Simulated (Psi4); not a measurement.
# NF3 (nitrogen trifluoride) at r2SCAN/cc-pVTZ

Aim: the vertical ionisation energy of NF3 (nitrogen trifluoride) at r2SCAN/cc-pVTZ, from 2 runs. 

The results are computed with Psi4 1.11.

**Measured values to compare with.**

NIST CCCBDB quotes, for the gas: dipole moment 0.23 D.

The runs below are set against these values where they give the same quantity.

## Step 1: The system as given

NF3 has 4 atoms, charge 0, and is taken as a singlet. SMILES: `FN(F)F`. The coordinates come from a PBE0-D4/def2-TZVP relaxation.

Bond lengths: F1–N2 1.360 Å, N2–F3 1.360 Å, N2–F4 1.360 Å. Angles: F1–N2–F3 102.1°, F1–N2–F4 102.1°, F3–N2–F4 102.1°.

## Step 2: The energy at r2SCAN/cc-pVTZ

Input file calc.in:

```
memory 2.2 GB

molecule m {
  0 1
  F      0.614010     0.000340     1.066930
  N      0.353420    -0.074150    -0.266250
  F     -0.636280    -1.006490    -0.312240
  F     -0.331150     1.080310    -0.488440
  symmetry c1
  no_reorient
  no_com
}

set {
  basis                cc-pVTZ
  puream               true
  e_convergence        1e-09
  d_convergence        1e-08
  scf_type             pk
  dft_radial_points    99
  dft_spherical_points 590
}

energy_value, wavefunction = energy('r2scan', return_wfn=True)
oeprop(wavefunction, 'DIPOLE', 'MAYER_INDICES', 'QUADRUPOLE')
```

Started as:

```console
psi4 calc.in calc.out -n 1
```

calc.out:

```text
[...]
  Running in c1 symmetry.
[...]
  Nuclear repulsion =  134.276059580442933
[...]
  Multiplicity = 1
[...]
  Nalpha       = 17
  Nbeta        = 17
[...]
    Number of basis functions: 120
[...]
   @RKS iter   1:  -354.03078457598247   -1.78183e-01   3.82480e-03 DIIS/ADIIS
[...]
   @RKS iter  10:  -354.08348898224887   -1.09139e-11   3.05431e-09 DIIS
[...]
    Orbital Energies [Eh]
    ---------------------
    Doubly Occupied:
       1A    -24.561877     2A    -24.561875     3A    -24.561868
       4A    -14.451775     5A     -1.343118     6A     -1.210699
       7A     -1.210690     8A     -0.790178     9A     -0.602209
      10A     -0.602207    11A     -0.545328    12A     -0.452604
      13A     -0.452600    14A     -0.407287    15A     -0.407284
      16A     -0.391118    17A     -0.317098
[...]
  @RKS Final Energy:  -354.08348898224887
   => Energetics <=
    Nuclear Repulsion Energy =            134.2760595804429329
    One-Electron Energy =                -758.4304104792828412
    Two-Electron Energy =                 308.0856339047275014
    DFT Exchange-Correlation Energy =     -38.0147719881364665
    Empirical Dispersion Energy =           0.0000000000000000
    VV10 Nonlocal Energy =                  0.0000000000000000
    Total Energy =                       -354.0834889822488663
[...]
 Multipole Moments:
 ------------------------------------------------------------------------------------
     Multipole            Electronic (a.u.)      Nuclear  (a.u.)        Total (a.u.)
 ------------------------------------------------------------------------------------
 L = 1.  Multiply by 2.5417464519 to convert [e a0] to [Debye]
 Dipole X            :          1.3633787           -1.3357340            0.0276447
 Dipole Y            :         -0.2861607            0.2804165           -0.0057443
 Dipole Z            :         -1.0270927            1.0062792           -0.0208135
 Magnitude           :                                                    0.0350775
 L = 2.  Multiply by 1.3450342976 to convert [e a0^2] to [Debye ang]
 Quadrupole XX       :        -46.5987301           31.7754329          -14.8232973
 Quadrupole XY       :         -8.4423236            8.4363529           -0.0059706
[...]
```

It took 20 s on 1 thread of Intel Xeon 6975P-C (Granite Rapids), shared host; peak memory 0.77 GiB.

## Step 3: The doublet cation: energy and forces at U-r2SCAN/cc-pVTZ

Input file f3n.inp:

```
memory 2200 mb

molecule m {
  1 2
  F
  N 1 r2
  F 2 r3 1 a3
  F 2 r4 1 a4 3 d4

  r2 = 1.36045
  r3 = 1.36047
  a3 = 102.12203
  r4 = 1.360435
  a4 = 102.12067
  d4 = 105.41318
  symmetry c1
}

set {
  reference uks
  puream true
  e_convergence 1e-09
  d_convergence 1e-08
  scf_type pk
  dft_radial_points 99
  dft_spherical_points 590
  maxiter 100
}

gradient("r2scan/cc-pVTZ")
```

Started as:

```console
psi4 f3n.inp f3n.out -n 1
```

f3n.out:

```text
[...]
  Running in c1 symmetry.
[...]
  Nuclear repulsion =  134.276060384966144
[...]
  Multiplicity = 2
[...]
  Nalpha       = 17
  Nbeta        = 16
[...]
    Number of basis functions: 120
[...]
   @UKS iter   1:  -353.51234993429330    3.40252e-01   4.28463e-03 DIIS/ADIIS
[...]
   @UKS iter  13:  -353.60441665745265   -4.32010e-12   5.42352e-09 DIIS
[...]
   @S^2 Observed:                7.569071276E-01
[...]
    Orbital Energies [Eh]
    ---------------------
    Alpha Occupied:
       1A    -24.934940     2A    -24.934939     3A    -24.934934
       4A    -14.880877     5A     -1.700722     6A     -1.563797
       7A     -1.563790     8A     -1.152970     9A     -0.955814
      10A     -0.955812    11A     -0.921719    12A     -0.795130
      13A     -0.795126    14A     -0.747585    15A     -0.747583
      16A     -0.728456    17A     -0.719074
    Alpha Virtual:
      18A     -0.384568    19A     -0.384558    20A     -0.360108
      21A      0.123545    22A      0.123556    23A      0.132017
      24A      0.174241    25A      0.402036    26A      0.402038
[...]
  @UKS Final Energy:  -353.60441665745265
   => Energetics <=
    Nuclear Repulsion Energy =            134.2760603849661436
    One-Electron Energy =                -746.4290814055189003
    Two-Electron Energy =                 296.0669493577422600
    DFT Exchange-Correlation Energy =     -37.5183449946421916
    Empirical Dispersion Energy =           0.0000000000000000
    VV10 Nonlocal Energy =                  0.0000000000000000
    Total Energy =                       -353.6044166574526457
[...]
 Multipole Moments:
 ------------------------------------------------------------------------------------
     Multipole            Electronic (a.u.)      Nuclear  (a.u.)        Total (a.u.)
 ------------------------------------------------------------------------------------
 L = 1.  Multiply by 2.5417464519 to convert [e a0] to [Debye]
 Dipole X            :         -0.0195746           -0.2375810           -0.2571555
 Dipole Y            :          0.0149442            0.1809501            0.1958943
 Dipole Z            :          0.0120482            0.1462069            0.1582552
 Magnitude           :                                                    0.3599281
[...]
  -Total Gradient:
     Atom            X                  Y                   Z
    ------   -----------------  -----------------  -----------------
       1        0.031615213364    -0.024071715701    -0.028419282013
       2       -0.103662887971     0.078954562599     0.063791307924
       3        0.031637619065    -0.032855512817    -0.017573920097
       4        0.040059667495    -0.021752016370    -0.017575918980
[...]
```

Wall time 45 s (1 thread of Intel Xeon 6975P-C (Granite Rapids), shared host); peak memory 0.78 GiB.

## Step 4: What came out

At r2SCAN/cc-pVTZ:

```
                                          quantity          value
                         singlet NF3: total energy  -354.08349 Eh
                        singlet NF3: dipole moment         0.09 D
                          singlet NF3: HOMO energy       -8.63 eV
                          singlet NF3: LUMO energy       -0.14 eV
                        singlet NF3: HOMO–LUMO gap        8.49 eV
                      doublet cation: total energy  -353.60442 Eh
doublet cation: HOMO energy (highest over α and β)      -19.57 eV
 doublet cation: LUMO energy (lowest over α and β)      -17.33 eV
                              doublet cation: ⟨S²⟩          0.757
          doublet cation: largest force on an atom     7.460 eV/Å
vertical ionisation energy (to the doublet cation)      13.036 eV
```

What this shows: The vertical ionisation energy comes to 13.04 eV (1258 kJ/mol). −ε(HOMO) before ionisation, 8.63 eV, is 4.41 eV below this ionisation energy. At r2SCAN/cc-pVTZ: The measured dipole moment is 0.23 D (NIST CCCBDB); the computed value is 0.14 D (61 %) too low.
